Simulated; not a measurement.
**Zinc-blende ZnTe, band gap**

Reference value: 2.43 eV (measured, zero-point renormalisation of 40 meV (experimental, the table's column) added back here, direct; inputs from Miglio et al. (2020), arXiv:2011.12765).

### Question
Which of these levels comes closest to the reference?
A) PBE0+SOC
B) LDA+SOC
C) PBEsol+SOC
D) HSE06+SOC

### Answer
A, PBE0+SOC

```tsv
level (code)	value (eV)	cell (Å³/atom)	error (eV)
LDA+SOC	0.76 (direct)	28.22	-1.67
PBEsol+SOC	0.91 (direct)	28.22	-1.52
HSE06+SOC	1.99 (direct)	28.22	-0.44
PBE0+SOC	2.60 (direct)	28.22	+0.17
```

Of the ranked levels PBE0+SOC (+0.17 eV) comes nearest. Farthest off among them: LDA+SOC (-1.67 eV). Of the ranked levels only PBE0+SOC lands within 0.3 eV.

Semilocal Kohn–Sham gaps run low as a rule, and all computed gaps are for a static lattice, while measured ones hold electron–phonon shifts unless said otherwise.  Values are at the measured cell. Cutoffs and k meshes differ between the levels. The program's density-functional and Hartree–Fock values are scalar-relativistic unless marked +SOC, with PAW data made under PBE.

Differences are worked out from the printed values.
